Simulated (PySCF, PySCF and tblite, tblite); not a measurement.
# C₃H₈O: conformers and averaged spectra

Aim: find the conformers of C₃H₈O (`CCCO`), weigh them, and average their properties.

Computed with tblite 0.8.0 (tight binding) and PySCF 2.14.0 (DFT, with response routines of our own); each step states its level. Atoms count from 0 throughout.

**Experimental background.**

The rotational constants of the Aa conformer, in which both the CCCO chain and the hydroxyl group are anti, are $A = 26401.4765 \pm 0.0025$ MHz, $B = 3802.15318 \pm 0.00036$ MHz and $C = 3549.45833 \pm 0.00049$ MHz in the ground state, from a fit of rotational spectra with Watson's A-reduced Hamiltonian in representation I$^r$ [1]. They include zero-point vibrational averaging, which typically puts such constants below those of the equilibrium structure by roughly 1 %, far more than the fitted uncertainties.

The dipole moment of the same conformer was measured through the Stark effect in a supersonic expansion, with a cavity Fourier transform microwave spectrometer; the components are $|\mu_a| = 0.3589 \pm 0.0007$ D and $|\mu_b| = 1.2820 \pm 0.0013$ D, with $\mu_c$ zero, and the total is $1.3312 \pm 0.0013$ D [1]. For the Ga conformer, with a gauche chain, a total of $1.4145 \pm 0.0017$ D is quoted from earlier Stark work [1]. The difference of 0.083 D is one between conformers, so each total needs a calculation at its own geometry.

Sources

[1] "Electric Dipole Moments from Stark Effect in Supersonic Expansion: n-Propanol, n-Butanol, and n-Butyl Cyanide" (2023, doi:10.3390/molecules28041692)

This is context; the session makes no direct comparison.

### 1 The starting structure

12 atoms, charge 0, multiplicity 1; geometry from: MMFF94s geometry.

Bonds of the start (Å): C0–C1 1.50, C0–H4 1.10, C0–H5 1.10, C0–H6 1.10, C1–C2 1.52, C1–H7 1.11, C1–H8 1.10, C2–H10 1.10, C2–H9 1.09, C2–O3 1.41, O3–H11 0.98.

### 2 GFN2-xTB relaxation, conformer 1

What the job is given:

```
{"job": {"xc": "GFN2-xTB", "basis": "xTB", "kind": "relax"}, "charge": 0, "multiplicity": 1}
C     -1.506400    -0.103100     0.176900
C     -0.107600    -0.366900     0.654000
C      0.917700     0.556600     0.014500
O      2.210000     0.289900     0.499600
H     -2.221700    -0.784600     0.669200
H     -1.825100     0.924200     0.408500
H     -1.591000    -0.240700    -0.908400
H     -0.049100    -0.254900     1.757800
H      0.172400    -1.416900     0.457000
H      0.914800     0.437500    -1.072400
H      0.674700     1.604100     0.235300
H      2.412500    -0.645900     0.291700
```

Launch:

```
$ OMP_NUM_THREADS=1 python ens_run.py task.json out
```

One launch serves the whole session.

The log of the run:

```text
step      E/eV     max force
  0    -396.11309    1.024
  1    -396.14072    0.275
  2    -396.14474    0.237
  3    -396.15020    0.152
  4    -396.15274    0.153
  5    -396.15531    0.134
  6    -396.15634    0.112
  7    -396.15721    0.079
  8    -396.15787    0.069
  9    -396.15829    0.048
 10    -396.15852    0.054
 11    -396.15869    0.043
 12    -396.15883    0.037
 13    -396.15883    0.037
 14    -396.15888    0.018
 15    -396.15894    0.017
 16    -396.15897    0.021
 17    -396.15904    0.020
 18    -396.15909    0.019
 19    -396.15914    0.021
 20    -396.15920    0.020
 21    -396.15926    0.023
 22    -396.15932    0.018
 23    -396.15935    0.013
 24    -396.15937    0.012
 25    -396.15940    0.013
 26    -396.15941    0.012
 27    -396.15942    0.008
 28    -396.15943    0.007
 29    -396.15943    0.006
 30    -396.15944    0.006
 31    -396.15944    0.007
 32    -396.15945    0.009
 33    -396.15946    0.009
 34    -396.15947    0.010
 35    -396.15948    0.009
 36    -396.15949    0.008
 37    -396.15950    0.009
 38    -396.15951    0.006
 39    -396.15951    0.006
 40    -396.15952    0.004
 41    -396.15952    0.006
 42    -396.15952    0.004
 43    -396.15952    0.004
```

The energy fell by 0.046 eV, and the atoms moved 0.03 Å (root mean square).

**GFN2-xTB relaxation, conformer 2**

What the job is given:

```
{"job": {"xc": "GFN2-xTB", "basis": "xTB", "kind": "relax"}, "charge": 0, "multiplicity": 1}
C      1.324300     0.399000    -0.256500
C      0.228400    -0.203300     0.613700
C     -0.995200    -0.606400    -0.169000
O     -1.607500     0.543700    -0.779600
H      0.967100     1.321100    -0.726600
H      2.191600     0.646300     0.343500
H      1.624600    -0.294800    -1.042700
H      0.641400    -1.086500     1.135900
H     -0.035900     0.519800     1.394200
H     -0.753000    -1.312400    -0.962000
H     -1.746500    -1.080000     0.478600
H     -1.838300     1.152900    -0.055700
```

The log of the run:

```text
step      E/eV     max force
  0    -396.10387    1.110
  1    -396.13274    0.296
  2    -396.13671    0.281
  3    -396.14230    0.269
  4    -396.14583    0.207
  5    -396.14764    0.129
  6    -396.14885    0.105
  7    -396.15019    0.157
  8    -396.15121    0.139
  9    -396.15178    0.066
 10    -396.15205    0.053
 11    -396.15225    0.043
 12    -396.15239    0.039
 13    -396.15239    0.039
 14    -396.15244    0.021
 15    -396.15251    0.024
 16    -396.15258    0.040
 17    -396.15268    0.040
 18    -396.15275    0.026
 19    -396.15281    0.021
 20    -396.15288    0.025
 21    -396.15296    0.031
 22    -396.15306    0.031
 23    -396.15316    0.031
 24    -396.15325    0.035
 25    -396.15337    0.031
 26    -396.15353    0.043
 27    -396.15371    0.039
 28    -396.15385    0.028
 29    -396.15393    0.024
 30    -396.15398    0.024
 31    -396.15404    0.025
 32    -396.15410    0.022
 33    -396.15416    0.030
 34    -396.15423    0.029
 35    -396.15429    0.022
 36    -396.15433    0.019
 37    -396.15436    0.016
 38    -396.15439    0.015
 39    -396.15441    0.016
 40    -396.15444    0.012
 41    -396.15446    0.013
 42    -396.15448    0.011
 43    -396.15449    0.009
 44    -396.15450    0.008
 45    -396.15451    0.008
 46    -396.15452    0.007
 47    -396.15452    0.006
 48    -396.15453    0.005
 49    -396.15453    0.004
```

Relaxing gained 0.051 eV and moved the atoms by 0.06 Å on average (rms).

**GFN2-xTB relaxation, conformer 3**

What the job is given:

```
{"job": {"xc": "GFN2-xTB", "basis": "xTB", "kind": "relax"}, "charge": 0, "multiplicity": 1}
C      0.905300     0.878200     0.417400
C      0.583900    -0.451600    -0.249700
C     -0.880200    -0.823700    -0.172500
O     -1.671000     0.084700    -0.960700
H      1.973800     1.067900     0.407800
H      0.400500     1.706400    -0.107500
H      0.569100     0.892200     1.458700
H      0.917700    -0.406100    -1.282200
H      1.178000    -1.242700     0.256800
H     -1.044100    -1.825800    -0.578800
H     -1.264800    -0.816900     0.852100
H     -1.667000     0.936500    -0.502400
```

The log of the run:

```text
step      E/eV     max force
  0    -396.09170    1.218
  1    -396.12501    0.240
  2    -396.12902    0.226
  3    -396.13462    0.230
  4    -396.13815    0.179
  5    -396.14021    0.122
  6    -396.14135    0.106
  7    -396.14244    0.095
  8    -396.14334    0.078
  9    -396.14399    0.059
 10    -396.14442    0.062
 11    -396.14479    0.052
 12    -396.14510    0.044
 13    -396.14531    0.040
 14    -396.14531    0.040
 15    -396.14539    0.038
 16    -396.14557    0.034
 17    -396.14564    0.034
 18    -396.14581    0.031
 19    -396.14591    0.028
 20    -396.14603    0.027
 21    -396.14614    0.030
 22    -396.14626    0.032
 23    -396.14637    0.033
 24    -396.14647    0.034
 25    -396.14656    0.025
 26    -396.14663    0.023
 27    -396.14671    0.022
 28    -396.14677    0.025
 29    -396.14683    0.020
 30    -396.14687    0.015
 31    -396.14689    0.013
 32    -396.14691    0.011
 33    -396.14693    0.012
 34    -396.14694    0.012
 35    -396.14695    0.016
 36    -396.14698    0.017
 37    -396.14700    0.014
 38    -396.14702    0.012
 39    -396.14703    0.010
 40    -396.14704    0.010
 41    -396.14705    0.009
 42    -396.14707    0.011
 43    -396.14708    0.010
 44    -396.14709    0.009
 45    -396.14710    0.010
 46    -396.14711    0.009
 47    -396.14712    0.009
 48    -396.14713    0.008
 49    -396.14714    0.009
 50    -396.14715    0.013
 51    -396.14716    0.013
 52    -396.14717    0.008
 53    -396.14718    0.007
 54    -396.14718    0.008
 55    -396.14719    0.014
 56    -396.14721    0.016
 57    -396.14722    0.011
 58    -396.14723    0.007
 59    -396.14723    0.006
 60    -396.14724    0.007
 61    -396.14724    0.006
 62    -396.14724    0.006
 63    -396.14725    0.006
 64    -396.14725    0.005
 65    -396.14725    0.006
 66    -396.14725    0.004
```

Relaxing gained 0.056 eV and moved the atoms by 0.05 Å on average (rms).

### 3 GFN2-xTB relaxation, conformer 4

What the job is given:

```
{"job": {"xc": "GFN2-xTB", "basis": "xTB", "kind": "relax"}, "charge": 0, "multiplicity": 1}
C     -1.384000    -0.395000    -0.117400
C     -0.304800     0.370800     0.613600
C      1.016900     0.401800    -0.152700
O      1.519800    -0.902900    -0.316100
H     -1.594200     0.061100    -1.084400
H     -1.118800    -1.439200    -0.278300
H     -2.320700    -0.372700     0.458900
H     -0.632600     1.394800     0.820500
H     -0.130800    -0.122900     1.593300
H      0.855400     0.841900    -1.144100
H      1.745300     1.001400     0.383000
H      2.349600    -0.839800    -0.802400
```

The log of the run:

```text
step      E/eV     max force
  0    -396.05243    0.878
  1    -396.07120    0.200
  2    -396.07415    0.142
  3    -396.07763    0.125
  4    -396.07910    0.121
  5    -396.08046    0.069
  6    -396.08104    0.061
  7    -396.08149    0.057
  8    -396.08185    0.053
  9    -396.08211    0.039
 10    -396.08211    0.039
 11    -396.08221    0.032
 12    -396.08247    0.034
 13    -396.08259    0.044
 14    -396.08290    0.050
 15    -396.08313    0.037
 16    -396.08338    0.036
 17    -396.08359    0.041
 18    -396.08382    0.043
 19    -396.08400    0.035
 20    -396.08416    0.034
 21    -396.08431    0.033
 22    -396.08444    0.031
 23    -396.08452    0.021
 24    -396.08457    0.018
 25    -396.08461    0.020
 26    -396.08468    0.031
 27    -396.08477    0.036
 28    -396.08487    0.029
 29    -396.08496    0.025
 30    -396.08504    0.023
 31    -396.08510    0.023
 32    -396.08518    0.022
 33    -396.08525    0.020
 34    -396.08531    0.017
 35    -396.08535    0.015
 36    -396.08538    0.013
 37    -396.08541    0.018
 38    -396.08545    0.019
 39    -396.08549    0.016
 40    -396.08552    0.014
 41    -396.08556    0.016
 42    -396.08560    0.020
 43    -396.08563    0.015
 44    -396.08564    0.012
 45    -396.08565    0.009
 46    -396.08566    0.009
 47    -396.08567    0.008
 48    -396.08568    0.008
 49    -396.08569    0.008
 50    -396.08570    0.013
 51    -396.08572    0.019
 52    -396.08575    0.020
 53    -396.08578    0.012
 54    -396.08579    0.010
 55    -396.08580    0.009
 56    -396.08580    0.005
 57    -396.08580    0.004
```

Gain 0.033 eV; displacement 0.06 Å root mean square.

GFN2-xTB relaxation, conformer 5:

What the job is given:

```
{"job": {"xc": "GFN2-xTB", "basis": "xTB", "kind": "relax"}, "charge": 0, "multiplicity": 1}
C     -1.471000    -0.339000     0.386100
C     -0.374100     0.500500    -0.238400
C      1.002200    -0.160400    -0.046100
O      1.980500     0.678900    -0.654800
H     -2.447700     0.154200     0.251100
H     -1.535600    -1.327200    -0.079100
H     -1.320600    -0.464300     1.458400
H     -0.560300     0.653100    -1.292300
H     -0.355100     1.492700     0.222500
H      1.228600    -0.276600     1.016500
H      1.019600    -1.140100    -0.534900
H      2.834700     0.227700    -0.515200
```

The log of the run:

```text
step      E/eV     max force
  0    -396.06724    0.863
  1    -396.08943    0.258
  2    -396.09170    0.158
  3    -396.09468    0.136
  4    -396.09668    0.124
  5    -396.09771    0.083
  6    -396.09821    0.058
  7    -396.09852    0.072
  8    -396.09877    0.060
  9    -396.09895    0.030
 10    -396.09895    0.030
 11    -396.09902    0.021
 12    -396.09911    0.019
 13    -396.09914    0.020
 14    -396.09921    0.016
 15    -396.09924    0.011
 16    -396.09925    0.009
 17    -396.09926    0.010
 18    -396.09927    0.010
 19    -396.09927    0.007
 20    -396.09928    0.005
 21    -396.09928    0.004
```

The energy fell by 0.032 eV, and the atoms moved 0.02 Å (root mean square).

### 4 DFT optimisation, start 1: PBE0-D3(BJ)/def2-SVP

What the job is given:

```
{"job": {"kind": "geom", "xc": "PBE0", "basis": "def2-SVP", "d3": "d3bj", "grid": 1, "maxiter": 40}, "charge": 0, "multiplicity": 1}
C     -1.522172    -0.097231     0.177607
C     -0.110593    -0.389195     0.668379
C      0.915435     0.534909     0.011402
O      2.226394     0.319260     0.478482
H     -2.235253    -0.766905     0.651920
H     -1.802482     0.927148     0.411205
H     -1.587090    -0.232514    -0.899962
H     -0.057888    -0.258701     1.751066
H      0.147906    -1.428458     0.443575
H      0.873240     0.415753    -1.082019
H      0.690630     1.576825     0.251161
H      2.463071    -0.601576     0.320763
```

The log of the run:

```text
step      E/eV     max force
  0     -5278.59598   0.9575
  1     -5278.62624   0.1988
  2     -5278.62695   0.0142
```

Run time: 6.8 s. Hardware: 1 thread of Arm Neoverse V2, shared host; peak memory 0.38 GiB.

The energy fell by 0.031 eV, and the atoms moved 0.02 Å (root mean square).

### 5 DFT optimisation, start 2: PBE0-D3(BJ)/def2-SVP

What the job is given:

```
{"job": {"kind": "geom", "xc": "PBE0", "basis": "def2-SVP", "d3": "d3bj", "grid": 1, "maxiter": 40}, "charge": 0, "multiplicity": 1}
C      1.319672     0.396376    -0.255546
C      0.245355    -0.217241     0.633974
C     -1.008411    -0.578766    -0.164450
O     -1.622304     0.539276    -0.760214
H      0.915910     1.250732    -0.793713
H      2.168297     0.726374     0.338638
H      1.667757    -0.331766    -0.984206
H      0.625761    -1.120580     1.113680
H     -0.027969     0.490860     1.422207
H     -0.749289    -1.241732    -0.993069
H     -1.723242    -1.102230     0.489131
H     -1.810339     1.188012    -0.072460
```

The log of the run:

```text
step      E/eV     max force
  0     -5278.61778   0.9764
  1     -5278.64781   0.2232
  2     -5278.64864   0.0964
  3     -5278.64966   0.0484
  4     -5278.64969   0.0397
  5     -5278.64971   0.0030
```

Wall time 13 s (1 thread of Arm Neoverse V2, shared host); peak memory 0.38 GiB.

The energy fell by 0.032 eV, and the atoms moved 0.04 Å (root mean square).

### 6 DFT optimisation, start 3: PBE0-D3(BJ)/def2-SVP

What the job is given:

```
{"job": {"kind": "geom", "xc": "PBE0", "basis": "def2-SVP", "d3": "d3bj", "grid": 1, "maxiter": 40}, "charge": 0, "multiplicity": 1}
C      0.901134     0.885674     0.435391
C      0.589642    -0.442617    -0.247792
C     -0.894269    -0.811470    -0.166091
O     -1.724831     0.032423    -0.926616
H      1.972259     1.071766     0.424467
H      0.414683     1.715232    -0.075166
H      0.566793     0.870692     1.471390
H      0.881235    -0.393238    -1.298575
H      1.163794    -1.239558     0.227594
H     -1.051309    -1.812481    -0.575051
H     -1.214221    -0.814144     0.887169
H     -1.603712     0.937035    -0.617875
```

The log of the run:

```text
step      E/eV     max force
  0     -5278.60100   0.8741
  1     -5278.63106   0.5120
  2     -5278.62650   0.4979
  3     -5278.63391   0.0642
  4     -5278.63511   0.1090
  5     -5278.63549   0.1033
  6     -5278.63572   0.0621
  7     -5278.63584   0.0066
```

Wall time 18 s (1 thread of Arm Neoverse V2, shared host); peak memory 0.38 GiB.

Gain 0.035 eV; displacement 0.08 Å root mean square.

### 7 DFT optimisation, start 4: PBE0-D3(BJ)/def2-SVP

What the job is given:

```
{"job": {"kind": "geom", "xc": "PBE0", "basis": "def2-SVP", "d3": "d3bj", "grid": 1, "maxiter": 40}, "charge": 0, "multiplicity": 1}
C     -1.392675    -0.381089    -0.127583
C     -0.301428     0.367434     0.626924
C      1.005441     0.400798    -0.160058
O      1.516215    -0.913003    -0.250165
H     -1.629207     0.126334    -1.060639
H     -1.053927    -1.387947    -0.355375
H     -2.297251    -0.442970     0.472247
H     -0.614372     1.394128     0.826216
H     -0.110773    -0.128097     1.579725
H      0.822413     0.810673    -1.164329
H      1.728067     1.054185     0.351942
H      2.472092    -0.873823    -0.350230
```

The log of the run:

```text
step      E/eV     max force
  0     -5278.57284   0.9218
  1     -5278.59156   1.4676
  2     -5278.52071   1.5449
  3     -5278.61462   0.3132
  4     -5278.62282   0.1867
  5     -5278.62667   0.1898
  6     -5278.62902   0.4977
  7     -5278.63134   0.1275
  8     -5278.63292   0.0939
  9     -5278.63363   0.1177
 10     -5278.63388   0.0292
 11     -5278.63399   0.0182
```

Wall time 26 s (1 thread of Arm Neoverse V2, shared host); peak memory 0.38 GiB.

Gain 0.061 eV; displacement 0.14 Å root mean square.

### 8 DFT optimisation, start 5: PBE0-D3(BJ)/def2-SVP

What the job is given:

```
{"job": {"kind": "geom", "xc": "PBE0", "basis": "def2-SVP", "d3": "d3bj", "grid": 1, "maxiter": 40}, "charge": 0, "multiplicity": 1}
C     -1.480325    -0.334648     0.386250
C     -0.367883     0.500686    -0.231056
C      0.996070    -0.156633    -0.050685
O      1.974331     0.669601    -0.645853
H     -2.441383     0.153334     0.247378
H     -1.523477    -1.317662    -0.077763
H     -1.312811    -0.467186     1.452965
H     -0.545419     0.637397    -1.298648
H     -0.336939     1.489092     0.229411
H      1.205196    -0.288015     1.021626
H      0.993842    -1.150381    -0.523196
H      2.714041     0.126011    -0.934667
```

The log of the run:

```text
step      E/eV     max force
  0     -5278.56268   0.9112
  1     -5278.57497   1.5536
  2     -5278.54688   1.2080
  3     -5278.60026   0.4877
  4     -5278.60695   0.1813
  5     -5278.60898   0.1030
  6     -5278.61082   0.5745
  7     -5278.61280   0.0658
  8     -5278.61354   0.0497
  9     -5278.61372   0.2211
 10     -5278.61408   0.0444
 11     -5278.61415   0.0220
```

Run time: 26 s. Hardware: 1 thread of Arm Neoverse V2, shared host; peak memory 0.38 GiB.

Relaxing gained 0.051 eV and moved the atoms by 0.10 Å on average (rms).

(Continued in part 2 of 4.)
